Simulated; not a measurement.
Sc: computed property card

Sc:
```yaml
crystal:
  lattice:
    - [3.28914, 0.00000, 0.00000]
    - [-1.64457, 2.84848, 0.00000]
    - [0.00000, 0.00000, 5.33520]
  atoms:
    - { symbol: Sc, position: [0.33333, 0.66667, 0.25000] }
    - { symbol: Sc, position: [0.66667, 0.33333, 0.75000] }
```
The run is spin-polarised; directions of the spins, atom by atom: ↑ ↑.

Space group P6_3/mmc (No. 194), hcp (Mg type); conventional cell a = b = 3.2891 Å, c = 5.3352 Å, α = β = 90.00°, γ = 120.00°.

Method: r²SCAN (plane waves, PAW). The cell and atoms are relaxed at this level. Other levels are named where they apply.

**Cell and energy**

```yaml
volume_per_atom: 24.99 Å³
density: 2.99 g/cm³
```

**Electronic structure**

```yaml
electronic_character: metallic (no gap)
Density of states at the Fermi level: 0.84 states/eV per atom (mean over ±0.08 eV)
```

**Magnetism**

```yaml
magnetic_order: ferromagnetic
net_moment: 0.68 μB per atom
```

**Mechanics**

```yaml
Bulk modulus (Birch–Murnaghan fit): 56.8 GPa
Pressure derivative B′: 3.3
Elastic constants (relaxed ions, GPa): C11 = 106, C12 = 43.1, C13 = 23.1, C33 = 120, C44 = 34.9
mechanical_stability: stable (all eigenvalues of C positive)
hill_bulk_and_shear_moduli: 56.8 and 36.0 GPa
Young's modulus: 89.2 GPa
Poisson's ratio: 0.24
debye_temperature_from_the_elastic_constants: 392 K
```

Measured values beside these (the calculation is for a static lattice, so differences also hold thermal and zero-point effects unless the basis says static lattice):

```tsv
quantity	measured	r²SCAN	basis and source
V (Å³/atom)	24.77	24.99	static lattice; 0 K; as given in K. Lejaeghere, V. Van Speybroeck, G. Van Oost et al., Critical reviews in solid state and materials sciences (2013), arXiv:1204.2733
B₀ (GPa)	55.6	56.8	static lattice; 0 K; zero-point energy and finite temperature contributions removed; sources disagree; as given in Vázquez-Parga, Fernández-Martínez, Viñes, J. Chem. Theory Comput. (2023), doi:10.1021/acs.jctc.3c00612
C11 (GPa)	99.0	106	temperature not stated; as given in Michael J. Mehl, Dimitrios A. Papaconstantopoulos, Physical review. B, Condensed matter (1996), arXiv:mtrl-th/9602003
C13 (GPa)	29.0	23.1	temperature not stated; as given in Michael J. Mehl, Dimitrios A. Papaconstantopoulos, Physical review. B, Condensed matter (1996), arXiv:mtrl-th/9602003
C33 (GPa)	107	120	temperature not stated; as given in Michael J. Mehl, Dimitrios A. Papaconstantopoulos, Physical review. B, Condensed matter (1996), arXiv:mtrl-th/9602003
C44 (GPa)	28.0	34.9	temperature not stated; as given in Michael J. Mehl, Dimitrios A. Papaconstantopoulos, Physical review. B, Condensed matter (1996), arXiv:mtrl-th/9602003
```

The cell was relaxed with r²SCAN under the symmetry of its start. Spin order of the final state: ferromagnetic, chosen from 5 collinear starts compared on coarse meshes (ties went to the first, and starts can fall back to one state), not a proven ground state. Other orbital occupations within this spin state were not tried. As this level gives no gap, shear constants depend on the k-mesh and smearing (Fermi–Dirac, 0.1 eV here). Axis ratios of metals converge slowly with the k-mesh, so a and c are less sure than the volume.

Potentials: the earlier of the program's two PAW sets. The files were generated under PBE; for other functionals the program regenerates the frozen cores, and for LDA and PBEsol the local potential too.
